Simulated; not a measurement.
Bulk modulus B0 of some III–V compounds

Method: r²SCAN (plane waves, PAW). References are measured values corrected to a static lattice or taken at low temperature (these still hold zero-point motion).

Values in GPa.

```tsv
solid	reference	r²SCAN	error (%)
zinc-blende GaAs	76.7	72.3	-5.7
zinc-blende BP	176 (168–176)	169	-4.0
zinc-blende GaP	89.6	87.7	-2.1
cubic BN	410 (388–410)	392	-4.4
zinc-blende InSb	46.1	43.3	-6.1
zinc-blende InP	72	?	?
zinc-blende InAs	58.6	57.2	-2.4
```

**Question.** Estimate the withheld r²SCAN value.

**Answer.** The errors of the other rows run from -6.1 % to -2.1 %, with a median of -4.2 %; carried to the reference 72.0 it gives 69.0 GPa. The run gives 68.3 GPa (-5.1 %); the row was picked among those where that median comes within half of the row's own error. Over these 7 solids the mean error is -4.3 %, the mean absolute error 4.3 % (median 4.4 %), and the worst case zinc-blende InSb at -6.1 %; the value is too low in 7 of 7 cases.

All these references are brought to a static lattice.

Spin–orbit coupling is left out, also for the solids with elements from indium on (zinc-blende InSb, zinc-blende InP, zinc-blende InAs); its size isn't shown.

Brackets give the range of our sources, which can hold other temperatures.

Differences are worked out from the printed values.

Each level is taken at its own relaxed cell. The program's density-functional and Hartree–Fock values are scalar-relativistic unless marked +SOC, with PAW data made under PBE.

Not in this set, of the III–V compounds with a reference value in our tables and a result at some level: 3 for a reference at room or unstated temperature; 1 for no value at r²SCAN (not run, a failed fit, an unstable or unbound cell, or a value held back for tests); 1 for a high-temperature or high-pressure phase; 1 for sources at odds. These can be a level's worst cases. At least 2 more with a reference value are held back for tests. Layered and molecular crystals are counted apart.

References as tabulated in Mejia-Rodriguez and Trickey (2018), arXiv:1807.09216; Goldzak et al. (2022), arXiv:2208.04865.
